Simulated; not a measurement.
**NiSb: computed property card**

NiSb:
```
NiSb
1.0
    3.93007     0.00000     0.00000
   -1.96504     3.40354     0.00000
    0.00000     0.00000     5.12371
Ni Sb
2 2
Direct
  0.00000   0.00000   0.00000
  0.00000   0.00000   0.50000
  0.33333   0.66667   0.25000
  0.66667   0.33333   0.75000
```

Space group P6_3/mmc (No. 194), NiAs type; conventional cell a = b = 3.9301 Å, c = 5.1237 Å, α = β = 90.00°, γ = 120.00°.

Method: r²SCAN in a plane-wave PAW code. Structure relaxed to zero pressure with the same functional. Other levels are named where they apply.

### Cell and energy

```yaml
volume_per_atom: 17.13 Å³
density: 8.74 g/cm³
Formation energy from the elements (no fitted shifts): -0.26 eV/atom
```

### Electronic structure

```yaml
electronic_character: metallic (no gap)
Density of states at the Fermi level: 0.42 states/eV per atom (mean over ±0.08 eV)
Gap with spin–orbit coupling: none (metallic)
```

### Magnetism

```yaml
magnetic_order: non-magnetic (starting moments vanished)
```

### Mechanics

```yaml
Bulk modulus (Birch–Murnaghan fit): 125 GPa
Pressure derivative B′: 4.7
```

### Charges

```yaml
bader_charges: Ni -0.20, Sb +0.20 e
```

Measured values beside these (the calculation is for a static lattice, so differences also hold thermal and zero-point effects unless the basis says static lattice):

| quantity | measured | r²SCAN | basis and source |
|---|---|---|---|
| ΔH_f (eV/atom) | -0.34 | -0.26 | room temperature; 298 K; sources disagree; as given in Yubo Zhang, Daniil A. Kitchaev, Julia Yang et al., npj Computational Materials (2018), doi:10.1038/s41524-018-0065-z |

The r²SCAN relaxation kept the symmetry of its start. The workflow began spin-polarised and lost its moments. The references are the lowest solids computed at this level, not always the standard phases. Scalar-relativistic: spin–orbit coupling is off unless named, which matters more the heavier the elements.

Potentials: the later of the program's two PAW sets.
